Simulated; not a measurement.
# NS (doublet): RPA-PBE over a scan of the distance N1–S2, cc-pVDZ, part 2 of 2

Gaussian basis; cc-pVDZ, all electrons in the functionals, frozen cores in the correlation of double hybrids and RPA.

### Step 8. RPA-PBE, 2.400 Å

in.yaml reads:

```yaml
crystal:
  periodic: [false, false, false]
  atoms:
    - {symbol: N, position_ang: [0.000000, 0.000000, 0.000000]}
    - {symbol: S, position_ang: [0.000000, 0.000000, 2.400000]}
basis:
  gaussian: {orbitals: cc-pVDZ}
magnetization: {spin_polarized: true, initial_magnetization: 1}
hamiltonian: {xc: {name: PBE}}
correlation: {method: rpa, electrons: outside_noble_gas}
```

On the command line:

```bash
dft run in.yaml --threads 1 --pin off --events-out ev --progress --plain --max-ram 2393MiB
```

The program printed:

```text
Functional definition: PBE
  name "PBE"
  cite "Perdew, Burke & Ernzerhof, Phys. Rev. Lett. 77, 3865 (1996) doi:10.1103/PhysRevLett.77.3865"
  parent pbe
  parameter kappa = 0.804
  parameter beta = 0.06672455060314922
  exchange = pbe_x(kappa = kappa, mu = beta*pi^2/3)
  correlation = pbe_c(beta = beta)
330 factors; integrals over basis functions are off by at most 7.0e-4 eV
mean field evaluation 1: about -12301.0059 eV, gradient 4.9e1 eV
mean field evaluation 2: about -12301.0042 eV, gradient 4.9e1 eV
mean field evaluation 4: about -12306.0880 eV, gradient 3.0e1 eV
mean field evaluation 8: about -12306.0883 eV, gradient 3.0e1 eV
mean field evaluation 16: about -12312.9349 eV, gradient 1.6e-4 eV
mean field evaluation 32: about -12312.9349 eV, gradient 8.7e-3 eV
mean field evaluation 64: about -12312.9349 eV, gradient 1.7e-6 eV
mean field evaluation 96: about -12312.0823 eV, gradient 3.8e-1 eV
mean field evaluation 128: about -12312.9292 eV, gradient 2.5e-1 eV
mean field evaluation 160: about -12306.4363 eV, gradient 1.3e1 eV
mean field evaluation 192: about -12305.0059 eV, gradient 4.5e0 eV
mean field -12312.93492638 eV, -452.4920125376 hartree, gradient 8.5e-6 eV, S^2 1.836046; 10 other end points of the search recorded, 0 dependent functions left out
6 core orbitals not correlated: weight in the atoms' cores, before any rotation towards them, 1.000 or more for the frozen orbitals, at most 0.000 for the correlated occupied ones
reference -12294.30596189 eV, -451.8074107195 hartree; 6, 5 occupied and 20, 21 virtual orbitals, 330 factors
Total energy: -12305.07759165 eV, -452.2032608121 hartree
```

It took 3.2 s on 1 thread of Intel Xeon Platinum 8488C, shared host.

From the report: ⟨S²⟩ of the determinant 1.836 (pure doublet: 0.75). The determinant is far from a pure spin state, so its energy mixes those of several spin states (harmless only where they are near-degenerate, as at dissociation).

From 1.486 Å: +3.436 eV.

### Step 9. RPA-PBE, 2.698 Å

in.yaml, as its differences from that of step 8:

```diff
@@ -4,3 +4,3 @@
     - {symbol: N, position_ang: [0.000000, 0.000000, 0.000000]}
-    - {symbol: S, position_ang: [0.000000, 0.000000, 2.400000]}
+    - {symbol: S, position_ang: [0.000000, 0.000000, 2.698000]}
 basis:
```

Same command.

The program printed:

```text
Functional definition: PBE
  name "PBE"
  cite "Perdew, Burke & Ernzerhof, Phys. Rev. Lett. 77, 3865 (1996) doi:10.1103/PhysRevLett.77.3865"
  parent pbe
  parameter kappa = 0.804
  parameter beta = 0.06672455060314922
  exchange = pbe_x(kappa = kappa, mu = beta*pi^2/3)
  correlation = pbe_c(beta = beta)
332 factors; integrals over basis functions are off by at most 4.4e-4 eV
mean field evaluation 1: about -12294.2884 eV, gradient 6.0e1 eV
mean field evaluation 2: about -12294.2883 eV, gradient 6.0e1 eV
mean field evaluation 4: about -12236.2358 eV, gradient 8.8e1 eV
mean field evaluation 8: about -12312.2791 eV, gradient 1.2e0 eV
mean field evaluation 16: about -12312.2979 eV, gradient 1.3e-5 eV
mean field evaluation 32: about -12312.2979 eV, gradient 6.5e-5 eV
mean field evaluation 64: about -12312.2979 eV, gradient 3.5e-3 eV
mean field evaluation 96: about -12311.7935 eV, gradient 6.8e-1 eV
mean field evaluation 128: about -12311.4394 eV, gradient 3.6e-1 eV
mean field evaluation 160: about -12309.6248 eV, gradient 6.8e0 eV
mean field evaluation 192: about -12312.2979 eV, gradient 1.6e-6 eV
mean field -12312.29792095 eV, -452.4686030195 hartree, gradient 1.6e-6 eV, S^2 2.266196; 14 other end points of the search recorded, 0 dependent functions left out
6 core orbitals not correlated: weight in the atoms' cores, before any rotation towards them, 1.000 or more for the frozen orbitals, at most 0.000 for the correlated occupied ones
reference -12295.13554083 eV, -451.8378971832 hartree; 6, 5 occupied and 20, 21 virtual orbitals, 332 factors
Total energy: -12304.70599401 eV, -452.1896048505 hartree
```

Wall time 3.4 s (1 thread of Intel Xeon Platinum 8488C, shared host).

From the report: ⟨S²⟩ of the determinant 2.266 (pure doublet: 0.75). The determinant is far from a pure spin state, so its energy mixes those of several spin states (harmless only where they are near-degenerate, as at dissociation).

From 1.486 Å: +3.807 eV.

### Step 10. RPA-PBE, 3.312 Å

in.yaml, as its differences from that of step 9:

```diff
@@ -4,3 +4,3 @@
     - {symbol: N, position_ang: [0.000000, 0.000000, 0.000000]}
-    - {symbol: S, position_ang: [0.000000, 0.000000, 2.698000]}
+    - {symbol: S, position_ang: [0.000000, 0.000000, 3.312000]}
 basis:
```

Same command.

The program printed:

```text
Functional definition: PBE
  name "PBE"
  cite "Perdew, Burke & Ernzerhof, Phys. Rev. Lett. 77, 3865 (1996) doi:10.1103/PhysRevLett.77.3865"
  parent pbe
  parameter kappa = 0.804
  parameter beta = 0.06672455060314922
  exchange = pbe_x(kappa = kappa, mu = beta*pi^2/3)
  correlation = pbe_c(beta = beta)
333 factors; integrals over basis functions are off by at most 1.2e-4 eV
mean field evaluation 1: about -12267.6289 eV, gradient 8.6e1 eV
mean field evaluation 2: about -12267.6256 eV, gradient 8.6e1 eV
mean field evaluation 4: about -12158.3337 eV, gradient 1.3e2 eV
mean field evaluation 8: about -12309.8018 eV, gradient 4.7e0 eV
mean field evaluation 16: about -12310.3751 eV, gradient 1.5e-6 eV
mean field evaluation 32: about -12311.8547 eV, gradient 9.5e-5 eV
mean field evaluation 64: about -12311.8081 eV, gradient 9.7e-1 eV
mean field evaluation 96: about -12311.8536 eV, gradient 2.8e-2 eV
mean field evaluation 128: about -12270.1186 eV, gradient 3.9e1 eV
mean field -12311.85470817 eV, -452.4523152503 hartree, gradient 8.4e-6 eV, S^2 2.659085; 8 other end points of the search recorded, 0 dependent functions left out
6 core orbitals not correlated: weight in the atoms' cores, before any rotation towards them, 1.000 or more for the frozen orbitals, at most 0.000 for the correlated occupied ones
reference -12296.08654176 eV, -451.8728458229 hartree; 6, 5 occupied and 20, 21 virtual orbitals, 333 factors
Total energy: -12304.69626538 eV, -452.1892473302 hartree
```

It took 2.6 s on 1 thread of Intel Xeon Platinum 8488C, shared host.

From the report: ⟨S²⟩ of the determinant 2.659 (pure doublet: 0.75). The determinant is far from a pure spin state, so its energy mixes those of several spin states (harmless only where they are near-degenerate, as at dissociation).

From 1.486 Å: +3.817 eV.

### Step 11. RPA-PBE, 4.027 Å

in.yaml, as its differences from that of step 10:

```diff
@@ -4,3 +4,3 @@
     - {symbol: N, position_ang: [0.000000, 0.000000, 0.000000]}
-    - {symbol: S, position_ang: [0.000000, 0.000000, 3.312000]}
+    - {symbol: S, position_ang: [0.000000, 0.000000, 4.027000]}
 basis:
```

Same command.

The program printed:

```text
Functional definition: PBE
  name "PBE"
  cite "Perdew, Burke & Ernzerhof, Phys. Rev. Lett. 77, 3865 (1996) doi:10.1103/PhysRevLett.77.3865"
  parent pbe
  parameter kappa = 0.804
  parameter beta = 0.06672455060314922
  exchange = pbe_x(kappa = kappa, mu = beta*pi^2/3)
  correlation = pbe_c(beta = beta)
329 factors; integrals over basis functions are off by at most 1.6e-4 eV
mean field evaluation 1: about -12231.5259 eV, gradient 9.5e1 eV
mean field evaluation 2: about -12231.5224 eV, gradient 9.5e1 eV
mean field evaluation 4: about -12155.7855 eV, gradient 1.3e2 eV
mean field evaluation 8: about -12309.9532 eV, gradient 6.6e0 eV
mean field evaluation 16: about -12311.7498 eV, gradient 1.2e-6 eV
mean field evaluation 32: about -12311.6144 eV, gradient 4.0e0 eV
mean field evaluation 64: about -12311.7435 eV, gradient 2.9e-2 eV
mean field evaluation 96: about -12311.7488 eV, gradient 5.9e-2 eV
mean field evaluation 128: about -12295.9196 eV, gradient 3.3e1 eV
mean field evaluation 160: about -12294.6069 eV, gradient 1.2e1 eV
mean field -12311.74980828 eV, -452.4484602506 hartree, gradient 9.5e-11 eV, S^2 2.741538; 7 other end points of the search recorded, 0 dependent functions left out
6 core orbitals not correlated: weight in the atoms' cores, before any rotation towards them, 1.000 or more for the frozen orbitals, at most 0.000 for the correlated occupied ones
reference -12296.30932803 eV, -451.8810330674 hartree; 6, 5 occupied and 20, 21 virtual orbitals, 329 factors
Total energy: -12304.77390801 eV, -452.1921006439 hartree
```

Run time: 3.8 s. Hardware: 1 thread of Intel Xeon Platinum 8488C, shared host.

From the report: ⟨S²⟩ of the determinant 2.742 (pure doublet: 0.75). The determinant is far from a pure spin state, so its energy mixes those of several spin states (harmless only where they are near-degenerate, as at dissociation).

From 1.486 Å: +3.739 eV.

### Step 12. RPA-PBE, 5.166 Å

in.yaml, as its differences from that of step 11:

```diff
@@ -4,3 +4,3 @@
     - {symbol: N, position_ang: [0.000000, 0.000000, 0.000000]}
-    - {symbol: S, position_ang: [0.000000, 0.000000, 4.027000]}
+    - {symbol: S, position_ang: [0.000000, 0.000000, 5.166000]}
 basis:
```

The command is unchanged.

The program printed:

```text
Functional definition: PBE
  name "PBE"
  cite "Perdew, Burke & Ernzerhof, Phys. Rev. Lett. 77, 3865 (1996) doi:10.1103/PhysRevLett.77.3865"
  parent pbe
  parameter kappa = 0.804
  parameter beta = 0.06672455060314922
  exchange = pbe_x(kappa = kappa, mu = beta*pi^2/3)
  correlation = pbe_c(beta = beta)
328 factors; integrals over basis functions are off by at most 1.2e-4 eV
mean field evaluation 1: about -12201.0910 eV, gradient 8.4e1 eV
mean field evaluation 2: about -12201.0882 eV, gradient 8.4e1 eV
mean field evaluation 4: about -12186.2027 eV, gradient 9.6e1 eV
mean field evaluation 8: about -12305.1036 eV, gradient 1.8e1 eV
mean field evaluation 16: about -12311.7274 eV, gradient 2.4e-4 eV
mean field evaluation 32: about -12311.7275 eV, gradient 2.8e-2 eV
mean field evaluation 64: about -12311.5921 eV, gradient 4.0e0 eV
mean field evaluation 96: about -12311.6834 eV, gradient 2.3e0 eV
mean field evaluation 128: about -12311.7275 eV, gradient 3.7e-3 eV
mean field evaluation 160: about -12298.3591 eV, gradient 2.1e1 eV
mean field evaluation 192: about -12301.9260 eV, gradient 1.1e1 eV
mean field -12311.72764603 eV, -452.4476458029 hartree, gradient 1.2e-10 eV, S^2 2.753477; 8 other end points of the search recorded, 0 dependent functions left out
6 core orbitals not correlated: weight in the atoms' cores, before any rotation towards them, 1.000 or more for the frozen orbitals, at most 0.000 for the correlated occupied ones
reference -12296.34611934 eV, -451.8823851232 hartree; 6, 5 occupied and 20, 21 virtual orbitals, 328 factors
Total energy: -12304.79210547 eV, -452.1927693882 hartree
```

Run time: 6 s. Hardware: 1 thread of Intel Xeon Platinum 8488C, shared host.

From the report: ⟨S²⟩ of the determinant 2.753 (pure doublet: 0.75). The determinant is far from a pure spin state, so its energy mixes those of several spin states (harmless only where they are near-degenerate, as at dissociation).

From 1.486 Å: +3.721 eV.

### Step 13. The comparison

The yardstick is UCCSDT(Q), where the cluster series has nearly closed. It comes from earlier runs at the same points. Energies in eV, counted from 1.486 Å; blanks weren't run or aren't comparable.

| level | 1.173 Å | 1.321 Å | 1.486 Å | 1.649 Å | 1.831 Å | 2.003 Å | 2.400 Å | 2.698 Å | 3.312 Å | 4.027 Å | 5.166 Å |
| --- | --- | --- | --- | --- | --- | --- | --- | --- | --- | --- | --- |
| UCCSDT(Q) | 7.200 | 1.763 | 0.000 |  |  |  |  |  |  |  | 3.687 |
| RPA-PBE | 7.366 | 1.842 | 0.000 | 0.075 | 0.946 | 1.998 | 3.436 | 3.807 | 3.817 | 3.739 | 3.721 |

Largest miss and mean time a point (UCCSDT(Q) took 11 s a point; shared hosts):

| level | largest miss (eV) | where | time a point |
| --- | --- | --- | --- |
| RPA-PBE | +0.166 | 1.173 Å | 2.5 s |

### Step 14. Summary of results

This closing draws on all 2 parts.

| quantity | value |
| --- | --- |
| span of the UCCSDT(Q) curve (points where it is known) | 7.200 eV |
| largest miss, RPA-PBE | +0.166 eV (1.173 Å) |

**Reading.** Misses are known at 3 of 10 points at best, and only functionals with that many are ranked. RPA-PBE strays by up to 0.166 eV, at 1.173 Å. RPA-PBE clearly breaks the spin symmetry at some points (⟨S²⟩ up to 2.00 above the pure value), so energy there is bought with a mixed spin. Functionals and the yardstick converge differently with the basis, so part of each miss in cc-pVDZ is the basis.
